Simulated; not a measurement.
**Al₂ (singlet): wave-function methods side by side at distance Al1–Al2 = 2.381 Å, cc-pVDZ**

Aim: climb from Hartree-Fock through coupled cluster and multireference methods for Al₂ (singlet) at one geometry and basis, and see what each rung misses.

Computed with an electronic-structure code, Gaussian basis. Level: cc-pVDZ, core rule «outside noble gas», up to 10 orbitals frozen.

To be run: UHF; CCSD(T) on RHF; CCSD(T) on UHF; BCCD(T) on RHF; CISD; CCSDT(Q) on RHF; CCSDT(Q) on UHF; CISDTQ; CCSDTQ on RHF; CASSCF and MRCISD+Q, 2 electrons in 2 orbitals; CASSCF and NEVPT2, 2 electrons in 2 orbitals; CASSCF and MRCISD+Q, 6 electrons in 8 orbitals; CASSCF and NEVPT2, 6 electrons in 8 orbitals; Full CI.

18 further runs of the same task are left out: 1 for a mislabelled method, 13 that didn't finish, 4 set aside as unsound or not needed.

### 1 The geometry

The geometry derives from a PBE0/def2-TZVP stationary point (not a proven minimum). One bond is set to the value named and the two fragments are kept rigid.

2 atoms, charge 0, spin multiplicity 1.

Atoms are counted from 1 here; the program's logs count them from 0.

Bond lengths: Al1–Al2 2.381 Å.

In the tables R marks a restricted determinant and U an unrestricted one; 'pair' is the active space of 2 electrons in 2 orbitals; 'valence' is the active space of 6 electrons in 8 orbitals; energies count from the table's Hartree-Fock row.

### 2 UHF

File in.yaml:

```yaml
crystal:
  periodic: [false, false, false]
  atoms:
    - {symbol: Al, position_ang: [0.000000, 0.000000, 0.000000]}
    - {symbol: Al, position_ang: [0.000000, 0.000000, 2.381000]}
basis:
  gaussian: {orbitals: cc-pVDZ}
magnetization: {spin_polarized: true, initial_magnetization: 0}
hamiltonian: {xc: hf}
output: {orbitals: {seedname: orbitals}}
```

On the command line:

```console
> dft run in.yaml --threads 1 --pin off --events-out ev --progress --plain --max-ram 2393MiB
```

The log of the run:

```text
Functional definition: HF
  name "HF"
  cite "Fock, Z. Phys. 61, 126 (1930) doi:10.1007/BF01340294"
  parent pbe
  exchange = exact_x
  correlation = 0
364 factors; integrals over basis functions are off by at most 9.0e-4 eV
mean field evaluation 1: about -13162.4722 eV, gradient 2.2e0 eV
mean field evaluation 2: about -13162.5252 eV, gradient 2.4e0 eV
mean field evaluation 4: about -13162.6337 eV, gradient 1.8e-1 eV
mean field evaluation 8: about -13162.6356 eV, gradient 5.5e-6 eV
mean field evaluation 16: about -13162.7120 eV, gradient 6.3e-1 eV
mean field evaluation 32: about -13163.7860 eV, gradient 3.3e-6 eV
mean field evaluation 64: about -13162.9744 eV, gradient 4.5e-1 eV
mean field evaluation 96: about -13163.7391 eV, gradient 1.4e-1 eV
mean field evaluation 128: about -13163.7836 eV, gradient 5.0e-2 eV
mean field evaluation 160: about -13163.1317 eV, gradient 2.2e0 eV
mean field evaluation 192: about -13163.6641 eV, gradient 1.1e-1 eV
mean field evaluation 224: about -13163.7544 eV, gradient 9.5e-1 eV
mean field evaluation 256: about -13163.6994 eV, gradient 3.4e-1 eV
mean field -13163.78602834 eV, -483.7602138069 hartree, gradient 1.6e-6 eV, S^2 1.243120; 10 other end points of the search recorded, 0 dependent functions left out
reference -13163.78602834 eV, -483.7602138069 hartree; 13, 13 occupied and 23, 23 virtual orbitals, 364 factors
Total energy: -13163.78602834 eV, -483.7602138069 hartree
```

Wall time 1.2 s (1 thread of Arm Neoverse V1, shared host).

From the report: ⟨S²⟩ of the determinant 1.243 (pure singlet: 0.00). The determinant is far from a pure spin state, so its energy mixes those of several spin states (harmless only where they are near-degenerate, as at dissociation).

The unrestricted solution breaks the spin symmetry, so the restricted determinant is unstable here.

### 3 CCSD(T) on RHF

File in.yaml:

```yaml
crystal:
  periodic: [false, false, false]
  atoms:
    - {symbol: Al, position_ang: [0.000000, 0.000000, 0.000000]}
    - {symbol: Al, position_ang: [0.000000, 0.000000, 2.381000]}
basis:
  gaussian: {orbitals: cc-pVDZ}
magnetization: {spin_polarized: false}
correlation: {method: ccsd_t, electrons: outside_noble_gas}
```

The command is unchanged.

The log of the run, cut to the lines that bear on the results:

```text
Functional definition: HF
  name "HF"
  cite "Fock, Z. Phys. 61, 126 (1930) doi:10.1007/BF01340294"
  parent pbe
[...]
364 factors; integrals over basis functions are off by at most 9.0e-4 eV
[...]
mean field -13162.70003486 eV, -483.7203042825 hartree, gradient 1.3e-6 eV, S^2 0.000000; 11 other end points of the search recorded, 0 dependent functions left out; unrestricted orbitals would lower it
[...]
determinant -13162.70003486 eV, -483.7203042825 hartree, with singles and doubles -13166.17088024 eV, -483.8478554976 hartree
determinant -13162.63562890 eV, -483.7179374072 hartree, with singles and doubles -13166.26188883 eV, -483.8512000018 hartree
determinant -13162.63562890 eV, -483.7179374072 hartree, with singles and doubles -13166.26188764 eV, -483.8511999580 hartree
[...]
determinant -13162.63562890 eV, -483.7179374072 hartree, with singles and doubles -13166.26457040 eV, -483.8512985477 hartree
determinant -13162.63562890 eV, -483.7179374072 hartree, with singles and doubles -13166.26457024 eV, -483.8512985417 hartree
determinant -13162.47650496 eV, -483.7120897104 hartree, with singles and doubles -13165.80250479 eV, -483.8343179495 hartree
[...]
unrestricted determinant -13163.78602834 eV, -483.7602138068 hartree, S^2 1.2431
10 core orbitals not correlated: weight in the atoms' cores, before any rotation towards them, 1.000 or more for the frozen orbitals, at most 0.000 for the correlated occupied ones
reference -13162.63562890 eV, -483.7179374072 hartree; 3, 3 occupied and 23, 23 virtual orbitals, 364 factors
second order -2.80602125 eV of doubles, -0.00000000 eV of singles
cycle   1  -3.62894127 eV  change    2.3e-7 eV  update   1.9e-6
perturbative correction -0.22317339 eV, -0.0082014710 hartree
Total energy: -13166.48774357 eV, -483.8595000101 hartree
```

Wall time 2.5 s (1 thread of Arm Neoverse V1, shared host).

From the report: correlation -3.8521 eV; T1 0.025; largest double amplitude 0.15.

### 4 CCSD(T) on UHF

in.yaml: that of step 3 with these lines changed.

```diff
@@ -7,3 +7,3 @@
   gaussian: {orbitals: cc-pVDZ}
-magnetization: {spin_polarized: false}
+magnetization: {spin_polarized: true, initial_magnetization: 0}
 correlation: {method: ccsd_t, electrons: outside_noble_gas}
```

Launched as before.

The log of the run, cut to the lines that bear on the results:

```text
Functional definition: HF
  name "HF"
  cite "Fock, Z. Phys. 61, 126 (1930) doi:10.1007/BF01340294"
  parent pbe
[...]
364 factors; integrals over basis functions are off by at most 9.0e-4 eV
[...]
mean field -13163.78602834 eV, -483.7602138069 hartree, gradient 5.2e-6 eV, S^2 1.243120; 36 other end points of the search recorded, 0 dependent functions left out
determinant -13163.78602834 eV, -483.7602138069 hartree, with singles and doubles -13166.48120070 eV, -483.8592595642 hartree
determinant -13163.68335115 eV, -483.7564404899 hartree, with singles and doubles -13166.48743943 eV, -483.8594888332 hartree
determinant -13163.56997079 eV, -483.7522738385 hartree, with singles and doubles -13166.60046611 eV, -483.8636424872 hartree
determinant -13163.56525565 eV, -483.7521005601 hartree, with singles and doubles -13166.60541567 eV, -483.8638243801 hartree
[...]
determinant -13162.97948606 eV, -483.7305739246 hartree, with singles and doubles -13166.19057577 eV, -483.8485792950 hartree
determinant -13162.75286096 eV, -483.7222456061 hartree, with singles and doubles -13166.23081053 eV, -483.8500578954 hartree
determinant -13162.70003481 eV, -483.7203042806 hartree, with singles and doubles -13166.24395145 eV, -483.8505408151 hartree
10 core orbitals not correlated: weight in the atoms' cores, before any rotation towards them, 1.000 or more for the frozen orbitals, at most 0.000 for the correlated occupied ones
reference -13163.44610857 eV, -483.7477219858 hartree; 3, 3 occupied and 23, 23 virtual orbitals, 364 factors
second order -2.47221827 eV of doubles, -0.00000000 eV of singles
cycle   1  -3.21638603 eV  change   -2.9e-6 eV  update   3.1e-6
perturbative correction -0.23097382 eV, -0.0084881314 hartree
WARN: the results are in doubt because among natural orbitals full CI differs from the method by +0.479 eV
Total energy: -13166.89346842 eV, -483.8744101236 hartree
In doubt: among natural orbitals full CI differs from the method by +0.479 eV
```

It took 9.5 s on 1 thread of Arm Neoverse V1, shared host.

From the report: ⟨S²⟩ of the determinant 1.023 (pure singlet: 0.00); correlation -3.4474 eV; T1 0.024; largest double amplitude 0.16. The determinant is far from a pure spin state, so its energy mixes those of several spin states (harmless only where they are near-degenerate, as at dissociation). The program marks this result as in doubt; its last lines say why.

### 5 BCCD(T) on RHF

File in.yaml:

```yaml
crystal:
  periodic: [false, false, false]
  atoms:
    - {symbol: Al, position_ang: [0.000000, 0.000000, 0.000000]}
    - {symbol: Al, position_ang: [0.000000, 0.000000, 2.381000]}
basis:
  gaussian: {orbitals: cc-pVDZ}
magnetization: {spin_polarized: false}
correlation: {method: bccd_t, electrons: outside_noble_gas}
```

The command is unchanged.

The log of the run, cut to the lines that bear on the results:

```text
Functional definition: HF
  name "HF"
  cite "Fock, Z. Phys. 61, 126 (1930) doi:10.1007/BF01340294"
  parent pbe
[...]
364 factors; integrals over basis functions are off by at most 9.0e-4 eV
[...]
mean field -13162.70003486 eV, -483.7203042825 hartree, gradient 1.3e-6 eV, S^2 0.000000; 11 other end points of the search recorded, 0 dependent functions left out; unrestricted orbitals would lower it
[...]
determinant -13162.70003486 eV, -483.7203042825 hartree, with singles and doubles -13166.17088024 eV, -483.8478554976 hartree
determinant -13162.63562890 eV, -483.7179374072 hartree, with singles and doubles -13166.26188883 eV, -483.8512000018 hartree
determinant -13162.63562890 eV, -483.7179374072 hartree, with singles and doubles -13166.26188764 eV, -483.8511999580 hartree
[...]
determinant -13162.63562890 eV, -483.7179374072 hartree, with singles and doubles -13166.26457040 eV, -483.8512985477 hartree
determinant -13162.63562890 eV, -483.7179374072 hartree, with singles and doubles -13166.26457024 eV, -483.8512985417 hartree
determinant -13162.47650496 eV, -483.7120897104 hartree, with singles and doubles -13165.80250479 eV, -483.8343179495 hartree
[...]
unrestricted determinant -13163.78602834 eV, -483.7602138068 hartree, S^2 1.2431
10 core orbitals not correlated: weight in the atoms' cores, before any rotation towards them, 1.000 or more for the frozen orbitals, at most 0.000 for the correlated occupied ones
reference -13162.63562890 eV, -483.7179374072 hartree; 3, 3 occupied and 23, 23 virtual orbitals, 364 factors
second order -2.80602125 eV of doubles, -0.00000000 eV of singles
cycle   1  -3.61199611 eV  change    1.7e-2 eV  update   6.9e-3
[...]
cycle  10  -3.61068183 eV  change    2.3e-6 eV  update   2.0e-6
perturbative correction -0.24059623 eV, -0.0088417482 hartree
Total energy: -13166.48690695 eV, -483.8594692652 hartree
```

Wall time 2.9 s (1 thread of Arm Neoverse V1, shared host).

From the report: correlation -3.8513 eV; largest double amplitude 0.15.

### 6 CISD

in.yaml: that of step 5 with these lines changed.

```diff
@@ -7,3 +7,2 @@
   gaussian: {orbitals: cc-pVDZ}
-magnetization: {spin_polarized: false}
-correlation: {method: bccd_t, electrons: outside_noble_gas}
+correlation: {active_space: {ras: {orbitals: [3, 0, 23], electrons: 6, max_holes: 2, max_particles: 2}, fixed_orbitals: true}}
```

Launched as before.

The log of the run:

```text
Functional definition: HF
  name "HF"
  cite "Fock, Z. Phys. 61, 126 (1930) doi:10.1007/BF01340294"
  parent pbe
  exchange = exact_x
  correlation = 0
364 factors; integrals over basis functions are off by at most 9.0e-4 eV
mean field evaluation 1: about -13162.5312 eV, gradient 3.2e0 eV
mean field evaluation 2: about -13162.5328 eV, gradient 3.3e0 eV
mean field evaluation 4: about -13162.6350 eV, gradient 2.3e-1 eV
mean field evaluation 8: about -13162.6356 eV, gradient 1.3e-4 eV
mean field evaluation 16: about -13162.6991 eV, gradient 9.6e-2 eV
mean field evaluation 32: about -13162.6396 eV, gradient 1.2e-1 eV
mean field evaluation 64: about -13162.6399 eV, gradient 1.9e-1 eV
mean field -13162.70003486 eV, -483.7203042825 hartree, gradient 1.3e-6 eV, S^2 0.000000; 10 other end points of the search recorded, 0 dependent functions left out
reference -13162.70003486 eV, -483.7203042825 hartree; 13, 13 occupied and 23, 23 virtual orbitals, 364 factors
state -13165.87093211 eV, -483.8368326072 hartree
Total energy: -13165.87093211 eV, -483.8368326072 hartree
```

It took 0.9 s on 1 thread of Arm Neoverse V1, shared host.

From the report: 1,756 determinants.

### 7 CCSDT(Q) on RHF

File in.yaml:

```yaml
crystal:
  periodic: [false, false, false]
  atoms:
    - {symbol: Al, position_ang: [0.000000, 0.000000, 0.000000]}
    - {symbol: Al, position_ang: [0.000000, 0.000000, 2.381000]}
basis:
  gaussian: {orbitals: cc-pVDZ}
magnetization: {spin_polarized: false}
correlation: {method: ccsdt_q, electrons: outside_noble_gas}
```

Same command.

The log of the run, cut to the lines that bear on the results:

```text
Functional definition: HF
  name "HF"
  cite "Fock, Z. Phys. 61, 126 (1930) doi:10.1007/BF01340294"
  parent pbe
[...]
660 factors; integrals over basis functions are off by at most 1.2e-7 eV
[...]
mean field -13162.70004004 eV, -483.7203044729 hartree, gradient 2.6e-6 eV, S^2 0.000000; 12 other end points of the search recorded, 0 dependent functions left out; unrestricted orbitals would lower it
[...]
determinant -13162.70004004 eV, -483.7203044729 hartree, with singles and doubles -13166.17090932 eV, -483.8478565664 hartree
determinant -13162.63563686 eV, -483.7179376999 hartree, with singles and doubles -13166.26191348 eV, -483.8512009076 hartree
determinant -13162.63563686 eV, -483.7179376999 hartree, with singles and doubles -13166.26191421 eV, -483.8512009345 hartree
determinant -13162.47650030 eV, -483.7120895391 hartree, with singles and doubles -13165.76867072 eV, -483.8330745705 hartree
[...]
determinant -13162.63563686 eV, -483.7179376999 hartree, with singles and doubles -13166.26459499 eV, -483.8512994514 hartree
determinant -13162.47650030 eV, -483.7120895391 hartree, with singles and doubles -13165.80253491 eV, -483.8343190564 hartree
[...]
unrestricted determinant -13163.78604418 eV, -483.7602143890 hartree, S^2 1.2431
10 core orbitals not correlated: weight in the atoms' cores, before any rotation towards them, 1.000 or more for the frozen orbitals, at most 0.000 for the correlated occupied ones
reference -13162.63563686 eV, -483.7179376999 hartree; 3, 3 occupied and 23, 23 virtual orbitals, 660 factors
second order -2.80606172 eV of doubles, -0.00000000 eV of singles
cycle   1  -3.29071496 eV  change   -4.8e-1 eV  update   1.1e-1
[...]
cycle  25  -3.93030510 eV  change    4.8e-7 eV  update   3.4e-7
perturbative correction -0.06654377 eV, -0.0024454386 hartree
WARN: these amplitudes may be one of several solutions (largest doubles amplitude 0.54, level shift 0.00 eV)
Total energy: -13166.63248574 eV, -483.8648191868 hartree
```

It took 4.8 s on 1 thread of Arm Neoverse V1, shared host.

From the report: correlation -3.9968 eV; T1 0.025; largest double amplitude 0.54. The report flags that the cluster equations may have other roots.

### 8 CCSDT(Q) on UHF

in.yaml: that of step 7 with these lines changed.

```diff
@@ -7,3 +7,3 @@
   gaussian: {orbitals: cc-pVDZ}
-magnetization: {spin_polarized: false}
+magnetization: {spin_polarized: true, initial_magnetization: 0}
 correlation: {method: ccsdt_q, electrons: outside_noble_gas}
```

Same command.

The log of the run, cut to the lines that bear on the results:

```text
Functional definition: HF
  name "HF"
  cite "Fock, Z. Phys. 61, 126 (1930) doi:10.1007/BF01340294"
  parent pbe
[...]
660 factors; integrals over basis functions are off by at most 1.2e-7 eV
[...]
mean field -13163.78604419 eV, -483.7602143892 hartree, gradient 5.1e-6 eV, S^2 1.243122; 37 other end points of the search recorded, 0 dependent functions left out
determinant -13163.78604419 eV, -483.7602143892 hartree, with singles and doubles -13166.48123127 eV, -483.8592606878 hartree
determinant -13163.68336673 eV, -483.7564410622 hartree, with singles and doubles -13166.48747119 eV, -483.8594900006 hartree
determinant -13163.56999155 eV, -483.7522746012 hartree, with singles and doubles -13166.60049227 eV, -483.8636434487 hartree
determinant -13163.56527641 eV, -483.7521013230 hartree, with singles and doubles -13166.60544269 eV, -483.8638253732 hartree
[...]
determinant -13162.75287109 eV, -483.7222459781 hartree, with singles and doubles -13166.23083380 eV, -483.8500587505 hartree
determinant -13162.70003999 eV, -483.7203044710 hartree, with singles and doubles -13166.24398477 eV, -483.8505420394 hartree
10 core orbitals not correlated: weight in the atoms' cores, before any rotation towards them, 1.000 or more for the frozen orbitals, at most 0.000 for the correlated occupied ones
reference -13163.44612640 eV, -483.7477226410 hartree; 3, 3 occupied and 23, 23 virtual orbitals, 660 factors
second order -2.47223507 eV of doubles, -0.00000000 eV of singles
cycle   1  -2.94216917 eV  change   -4.7e-1 eV  update   1.0e-1
[...]
cycle  22  -3.61811905 eV  change   -1.4e-7 eV  update   5.8e-7
perturbative correction -0.07676888 eV, -0.0028212043 hartree
WARN: the results are in doubt because among natural orbitals full CI differs from the method by +0.641 eV
Total energy: -13167.14101433 eV, -483.8835072677 hartree
In doubt: among natural orbitals full CI differs from the method by +0.641 eV
```

Wall time 18 s (1 thread of Arm Neoverse V1, shared host).

From the report: ⟨S²⟩ of the determinant 1.023 (pure singlet: 0.00); correlation -3.6949 eV; T1 0.024; largest double amplitude 0.65. The determinant is far from a pure spin state, so its energy mixes those of several spin states (harmless only where they are near-degenerate, as at dissociation). The program marks this result as in doubt; its last lines say why.

### 9 CISDTQ

File in.yaml:

```yaml
crystal:
  periodic: [false, false, false]
  atoms:
    - {symbol: Al, position_ang: [0.000000, 0.000000, 0.000000]}
    - {symbol: Al, position_ang: [0.000000, 0.000000, 2.381000]}
basis:
  gaussian: {orbitals: cc-pVDZ}
correlation: {active_space: {ras: {orbitals: [3, 0, 23], electrons: 6, max_holes: 4, max_particles: 4}, fixed_orbitals: true}}
```

Launched as before.

The log of the run:

```text
Functional definition: HF
  name "HF"
  cite "Fock, Z. Phys. 61, 126 (1930) doi:10.1007/BF01340294"
  parent pbe
  exchange = exact_x
  correlation = 0
364 factors; integrals over basis functions are off by at most 9.0e-4 eV
mean field evaluation 1: about -13162.5312 eV, gradient 3.2e0 eV
mean field evaluation 2: about -13162.5328 eV, gradient 3.3e0 eV
mean field evaluation 4: about -13162.6350 eV, gradient 2.3e-1 eV
mean field evaluation 8: about -13162.6356 eV, gradient 1.3e-4 eV
mean field evaluation 16: about -13162.6991 eV, gradient 9.6e-2 eV
mean field evaluation 32: about -13162.6396 eV, gradient 1.2e-1 eV
mean field evaluation 64: about -13162.6399 eV, gradient 1.9e-1 eV
mean field -13162.70003486 eV, -483.7203042825 hartree, gradient 1.3e-6 eV, S^2 0.000000; 10 other end points of the search recorded, 0 dependent functions left out
reference -13162.70003486 eV, -483.7203042825 hartree; 13, 13 occupied and 23, 23 virtual orbitals, 364 factors
state -13166.59037162 eV, -483.8632715214 hartree
Total energy: -13166.59037162 eV, -483.8632715214 hartree
```

Run time: 3 s. Hardware: 1 thread of Arm Neoverse V1, shared host.

From the report: 234,555 determinants.

### 10 CCSDTQ on RHF

File in.yaml:

```yaml
crystal:
  periodic: [false, false, false]
  atoms:
    - {symbol: Al, position_ang: [0.000000, 0.000000, 0.000000]}
    - {symbol: Al, position_ang: [0.000000, 0.000000, 2.381000]}
basis:
  gaussian: {orbitals: cc-pVDZ}
magnetization: {spin_polarized: false}
correlation: {method: ccsdtq, electrons: outside_noble_gas}
```

The command is unchanged.

The log of the run, cut to the lines that bear on the results:

```text
Functional definition: HF
  name "HF"
  cite "Fock, Z. Phys. 61, 126 (1930) doi:10.1007/BF01340294"
  parent pbe
[...]
660 factors; integrals over basis functions are off by at most 1.2e-7 eV
[...]
mean field -13162.70004004 eV, -483.7203044729 hartree, gradient 2.6e-6 eV, S^2 0.000000; 12 other end points of the search recorded, 0 dependent functions left out; unrestricted orbitals would lower it
[...]
determinant -13162.70004004 eV, -483.7203044729 hartree, with singles and doubles -13166.17090932 eV, -483.8478565664 hartree
determinant -13162.63563686 eV, -483.7179376999 hartree, with singles and doubles -13166.26191348 eV, -483.8512009076 hartree
determinant -13162.63563686 eV, -483.7179376999 hartree, with singles and doubles -13166.26191421 eV, -483.8512009345 hartree
determinant -13162.47650030 eV, -483.7120895391 hartree, with singles and doubles -13165.76867072 eV, -483.8330745705 hartree
[...]
determinant -13162.63563686 eV, -483.7179376999 hartree, with singles and doubles -13166.26459452 eV, -483.8512994339 hartree
determinant -13162.63563686 eV, -483.7179376999 hartree, with singles and doubles -13166.26459499 eV, -483.8512994514 hartree
determinant -13162.47650030 eV, -483.7120895391 hartree, with singles and doubles -13165.80253491 eV, -483.8343190564 hartree
[...]
unrestricted determinant -13163.78604418 eV, -483.7602143890 hartree, S^2 1.2431
10 core orbitals not correlated: weight in the atoms' cores, before any rotation towards them, 1.000 or more for the frozen orbitals, at most 0.000 for the correlated occupied ones
reference -13162.63563686 eV, -483.7179376999 hartree; 3, 3 occupied and 23, 23 virtual orbitals, 660 factors
second order -2.80606172 eV of doubles, -0.00000000 eV of singles
cycle   1  -3.29071496 eV  change   -4.8e-1 eV  update   1.1e-1
[...]
cycle  33  -4.02314051 eV  change    3.0e-8 eV  update   6.3e-7
WARN: these amplitudes may be one of several solutions (largest doubles amplitude 0.96, level shift 0.00 eV)
Total energy: -13166.65877737 eV, -483.8657853865 hartree
```

Wall time 20 s (1 thread of Arm Neoverse V1, shared host).

From the report: correlation -4.0231 eV; T1 0.025; largest double amplitude 0.96. The report flags that the cluster equations may have other roots.

(Part 1 of 2 ends here.)
